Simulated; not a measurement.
**Question.** Se (trigonal Se type, P3_121) is relaxed with DFT-PBE with PAW potentials. What lattice parameters of the conventional cell result?

**Answer.** a = 4.528 Å, c = 5.043 Å.

**Question.** Give the free coordinates with the occupied sites.

**Answer.** In one choice of origin and axes:

```tsv
atom	site	symmetry	x	y	z
Se	3b	.2.	0.7815	0.7815	0.5000
```

**Question.** Is it a metal or does it have a gap at this level?

**Answer.** A gap of 1.04 eV, indirect.

Measured, for comparison: gap (eV) 1.95 [optical gap; temperature not stated; as given in Hadeel Moustafa, Jiban Kangsabanik, Fabian Bertoldo et al., Physical Review Materials (2024), arXiv:2306.05092] against 1.04 (no spin–orbit coupling). The calculation is for a static lattice.

Symmetry was held in the PBE relaxation. A crystal of weakly bound chains computed without a dispersion correction: the cell and the soft elastic constants depend strongly on that. Spin–orbit coupling is left out wherever it is not named.

Potentials: the later of the program's two PAW sets.
